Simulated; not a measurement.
# C3H2S3: a spread of methods and bases, part 2 of 2

Gaussian basis; the settings change from run to run.

### Step 7. r2SCAN0/aug-cc-pVDZ

Set apart from the defaults: atoms shaken by 0.08 Å, density fitting with cc-pVTZ-jkfit, the search for lower states set to light.

in.yaml

```yaml
crystal:
  periodic: [false, false, false]
  atoms:
    - {symbol: S, position_ang: [0.943870, -0.774190, 2.893710]}
    - {symbol: C, position_ang: [0.323843, -0.478671, 1.369009]}
    - {symbol: S, position_ang: [1.487731, -0.672222, 0.039341]}
    - {symbol: C, position_ang: [0.337431, -0.004583, -1.147864]}
    - {symbol: C, position_ang: [-0.921560, 0.385132, -0.683304]}
    - {symbol: S, position_ang: [-0.954886, 0.319392, 1.028792]}
    - {symbol: H, position_ang: [0.661588, 0.003887, -2.334094]}
    - {symbol: H, position_ang: [-1.578542, 1.007695, -1.107842]}
basis:
  gaussian: {orbitals: aug-cc-pVDZ, fitting: {mean_field: cc-pVTZ-jkfit}}
hamiltonian: {xc: {name: r2SCAN0}}
scf: {lower_state_search: light}
```

Run with:

```console
$ dft run in.yaml --threads 4 --pin off --events-out ev --progress --plain --max-ram 10444MiB
```

Log:

```text
Functional definition: r2SCAN0
  name "r2SCAN0"
  cite "Bursch, Neugebauer, Ehlert & Grimme, J. Chem. Phys. 156, 134105 (2022) doi:10.1063/5.0086040"
  cite "Furness, Kaplan, Ning, Perdew & Sun, J. Phys. Chem. Lett. 11, 8208 (2020) doi:10.1021/acs.jpclett.0c02405"
  cite "Furness, Kaplan, Ning, Perdew & Sun, J. Phys. Chem. Lett. 11, 9248 (2020) doi:10.1021/acs.jpclett.0c03077"
  parent r2scan
  parameter a = 0.25
  parameter k0 = 0.174
  parameter k1 = 0.065
  parameter a1 = 4.9479
  exchange = (1 - a)*r2scan_x(k0 = k0, k1 = k1, a1 = a1) + a*exact_x
  correlation = r2scan_c
660 factors; integrals over basis functions are off by at most 3.4e-1 eV
mean field evaluation 1: about -35636.5795 eV, gradient 5.2e1 eV
mean field evaluation 2: about -35629.9157 eV, gradient 7.1e1 eV
mean field evaluation 4: about -35643.3131 eV, gradient 6.8e0 eV
mean field evaluation 8: about -35643.4601 eV, gradient 1.5e-1 eV
mean field evaluation 16: about -35643.4601 eV, gradient 4.0e-5 eV
mean field -35643.46014466 eV, -1309.8730003114 hartree, gradient 4.0e-5 eV, S^2 0.000000; 0 other end points of the search recorded, 0 dependent functions left out
reference -35643.46016951 eV, -1309.8730012245 hartree; 34, 34 occupied and 134, 134 virtual orbitals, 660 factors
Total energy: -35643.46016951 eV, -1309.8730012245 hartree
```

Run time: 4.2 s. Hardware: 4 threads of Arm Neoverse V1, shared host; peak memory 0.35 GiB.

### Step 8. BHLYP/6-31G

This run has D3(BJ) dispersion.

in.yaml

```yaml
crystal:
  periodic: [false, false, false]
  atoms:
    - {symbol: S, position_ang: [0.911024, -0.924843, 2.872631]}
    - {symbol: C, position_ang: [0.439463, -0.446111, 1.385696]}
    - {symbol: S, position_ang: [1.399390, -0.633811, -0.050562]}
    - {symbol: C, position_ang: [0.290078, 0.071778, -1.162775]}
    - {symbol: C, position_ang: [-0.866234, 0.513124, -0.653971]}
    - {symbol: S, position_ang: [-1.084792, 0.314434, 1.042556]}
    - {symbol: H, position_ang: [0.568553, 0.127902, -2.206544]}
    - {symbol: H, position_ang: [-1.657470, 0.977548, -1.227041]}
basis:
  gaussian: {orbitals: 6-31G}
hamiltonian: {xc: {name: BHLYP}, dispersion: d3bj}
```

The command is unchanged.

Log:

```text
Functional definition: BHLYP
  name "BHLYP"
  cite "Becke, J. Chem. Phys. 98, 1372 (1993) doi:10.1063/1.464304"
  cite "Becke, Phys. Rev. A 38, 3098 (1988) doi:10.1103/PhysRevA.38.3098"
  cite "Lee, Yang & Parr, Phys. Rev. B 37, 785 (1988) doi:10.1103/PhysRevB.37.785"
  parameter a = 0.5
  exchange = (1 - a)*b88_x + a*exact_x
  correlation = lyp_c
865 factors; integrals over basis functions are off by at most 2.2e-4 eV
mean field evaluation 1: about -35638.5526 eV, gradient 2.6e1 eV
mean field evaluation 2: about -35638.1753 eV, gradient 3.0e1 eV
mean field evaluation 4: about -35640.6968 eV, gradient 2.1e0 eV
mean field evaluation 8: about -35641.1206 eV, gradient 1.4e-1 eV
mean field evaluation 16: about -35641.1208 eV, gradient 1.4e-4 eV
mean field -35641.12077168 eV, -1309.7870299398 hartree, gradient 2.5e-5 eV, S^2 0.000000; 0 other end points of the search recorded, 0 dependent functions left out
reference -35641.12093867 eV, -1309.7870360765 hartree; 34, 34 occupied and 36, 36 virtual orbitals, 865 factors
Total energy: -35641.62543130 eV, -1309.8055758388 hartree
```

Wall time 1 s (4 threads of Arm Neoverse V1, shared host).

### Step 9. wB97X/x2c-TZVPPall

Edit in.yaml of step 8 so:

```diff
@@ -12,3 +12,3 @@
 basis:
-  gaussian: {orbitals: 6-31G}
-hamiltonian: {xc: {name: BHLYP}, dispersion: d3bj}
+  gaussian: {orbitals: x2c-TZVPPall}
+hamiltonian: {xc: {name: wB97X}}
```

The command is unchanged.

Log:

```text
Functional definition: wB97X
  name "wB97X"
  cite "Chai & Head-Gordon, J. Chem. Phys. 128, 084106 (2008) doi:10.1063/1.2834918"
  cite "Becke, J. Chem. Phys. 107, 8554 (1997) doi:10.1063/1.475007"
  parameter omega = 0.3/bohr
  parameter cx = 0.157706
  parameter cx1 = 0.726479
  parameter cx2 = 1.04760
  parameter cx3 = -5.70635
  parameter cx4 = 13.2794
  parameter css1 = -4.33879
  parameter css2 = 18.2308
  parameter css3 = -31.7430
  parameter css4 = 17.2901
  parameter cos1 = 2.37031
  parameter cos2 = -11.3995
  parameter cos3 = 6.58405
  parameter cos4 = -3.78132
  # The coefficients of nought are those of the uniform gas.
  exchange = spin_sum(e_x_unif_sr(omega)*poly(b97_u_x, 1 - cx, cx1, cx2, cx3, cx4)) + cx*exact_x_sr(omega)
      + exact_x_lr(omega)
  correlation = spin_sum(e_c_pw_same_spin*poly(b97_u_same, 1, css1, css2, css3, css4))
      + integral(e_c_pw_opposite_spin*poly(b97_u_opposite, 1, cos1, cos2, cos3, cos4))
1570 factors; their error is unknown
290 factors; integrals over basis functions are off by at most 1.1e-5 eV
mean field evaluation 1: about -35737.5195 eV, gradient 3.3e1 eV
mean field evaluation 2: about -35738.4812 eV, gradient 2.8e1 eV
mean field evaluation 4: about -35740.2787 eV, gradient 2.7e0 eV
mean field evaluation 8: about -35740.3079 eV, gradient 1.6e-1 eV
mean field evaluation 16: about -35740.3455 eV, gradient 4.2e-4 eV
mean field -35740.34552521 eV, -1313.4334723751 hartree, gradient 7.4e-5 eV, S^2 0.000000; 0 other end points of the search recorded, 0 dependent functions left out
reference -35740.34549557 eV, -1313.4334712860 hartree; 34, 34 occupied and 213, 213 virtual orbitals, 1570 factors
Total energy: -35740.34549557 eV, -1313.4334712860 hartree
Relativity: scalar
```

Run time: 9 s. Hardware: 4 threads of Arm Neoverse V1, shared host; peak memory 0.72 GiB.

### Step 10. PBE0/aug-pcseg-2

Options: multiplicity 3, D4 dispersion.

Edit in.yaml of step 9 so:

```diff
@@ -12,3 +12,5 @@
 basis:
-  gaussian: {orbitals: x2c-TZVPPall}
-hamiltonian: {xc: {name: wB97X}}
+  gaussian: {orbitals: aug-pcseg-2}
+magnetization: {spin_polarized: true, initial_magnetization: 2}
+hamiltonian: {xc: {name: PBE0}, dispersion: d4}
+output: {forces: true}
```

The command is unchanged.

Log:

```text
Functional definition: PBE0
  name "PBE0"
  cite "Adamo & Barone, J. Chem. Phys. 110, 6158 (1999) doi:10.1063/1.478522"
  cite "Perdew, Burke & Ernzerhof, Phys. Rev. Lett. 77, 3865 (1996) doi:10.1103/PhysRevLett.77.3865"
  parent pbe
  parameter a = 0.25
  parameter kappa = 0.804
  parameter beta = 0.06672455060314922
  exchange = (1 - a)*pbe_x(kappa = kappa, mu = beta*pi^2/3) + a*exact_x
  correlation = pbe_c(beta = beta)
1719 factors; their error is unknown
mean field evaluation 1: about -35618.5973 eV, gradient 5.5e1 eV
mean field evaluation 2: about -35537.6404 eV, gradient 1.2e2 eV
mean field evaluation 4: about -35628.4539 eV, gradient 3.2e1 eV
mean field evaluation 8: about -35634.3864 eV, gradient 5.5e-1 eV
mean field evaluation 16: about -35634.5393 eV, gradient 4.2e-3 eV
mean field evaluation 32: about -35634.5393 eV, gradient 4.3e-5 eV
mean field -35634.53929165 eV, -1309.5451650098 hartree, gradient 4.1e-6 eV, S^2 2.012998; 2 other end points of the search recorded, 0 dependent functions left out
the calculation of the forces begins
reference -35634.53934620 eV, -1309.5451670146 hartree; 35, 33 occupied and 299, 301 virtual orbitals, 1719 factors
Total energy: -35634.82799852 eV, -1309.5557747915 hartree
Atom 0 at     0.911024    -0.924843     2.872631 Å, force     0.653977    -0.663932     2.062141 eV/Å
Atom 1 at     0.439463    -0.446111     1.385696 Å, force    -0.757567     0.769096    -2.388802 eV/Å
Atom 2 at     1.399390    -0.633811    -0.050562 Å, force     0.396348    -0.069360    -0.638765 eV/Å
Atom 3 at     0.290078     0.071778    -1.162775 Å, force     0.932294    -0.466269     0.215390 eV/Å
Atom 4 at    -0.866234     0.513124    -0.653971 Å, force    -0.584101     0.112789     0.882674 eV/Å
Atom 5 at    -1.084792     0.314434     1.042556 Å, force    -0.654803     0.331752    -0.176295 eV/Å
Atom 6 at     0.568553     0.127902    -2.206544 Å, force    -0.000183    -0.004328     0.024948 eV/Å
Atom 7 at    -1.657470     0.977548    -1.227041 Å, force     0.014035    -0.009749     0.018708 eV/Å
Dipole moment:    -0.265932     0.269968    -0.838537 e Å
```

It took 48 s on 4 threads of Arm Neoverse V1, shared host; peak memory 2.2 GiB.

Largest force 2.621 eV/Å, dipole 4.42 D, ⟨S²⟩ 2.013.

### Step 11. The runs in one table

```
                level  charge  multiplicity  geometry  functions  energy (eV)   time
        B97/def2-TZVP       0             1   relaxed        216   -35645.937  5.5 s
    B97M-V/def2-TZVPD       1             2   relaxed        267   -35635.165   77 s
        wB97X/cc-pVDZ       0             1   relaxed        106   -35727.507  4.2 s
        SVWN5/cc-pVDZ       0             1    shaken        106   -35504.683  0.8 s
CAM-B3LYP/def2-mTZVPP       0             1   relaxed        148   -35649.233  1.4 s
  r2SCAN0/aug-cc-pVDZ       0             1    shaken        168   -35643.460  4.2 s
          BHLYP/6-31G       0             1   relaxed         70   -35641.625    1 s
   wB97X/x2c-TZVPPall       0             1   relaxed        247   -35740.345    9 s
     PBE0/aug-pcseg-2       0             3   relaxed        334   -35634.828   48 s
```

### Step 12. Summary of results

What follows sums up all 2 parts.

| quantity | value |
| --- | --- |
| runs | 9 |
| quickest | SVWN5/cc-pVDZ, 0.8 s |
| slowest | B97M-V/def2-TZVPD, 77 s |
| spread of total energies, same state and geometry | 98.7 eV |

**Reading.** Run time spans a factor of 96, from SVWN5/cc-pVDZ to B97M-V/def2-TZVPD. The jobs differ in tasks and options as well as level. Total energies at one charge and spin differ by 99 eV between levels, so only differences within one level mean anything. Some of these runs are scalar-relativistic and others not, which shifts the totals of all-electron atoms past neon by eV; core potentials, where a basis has them, take the core out of the total altogether. At the PBE0-D4/def2-TZVP geometry and in the same state, runs without warnings or point charges leave forces up to 0.75 eV/Å (wB97X/cc-pVDZ), against 14.9 eV/Å where the atoms were moved.
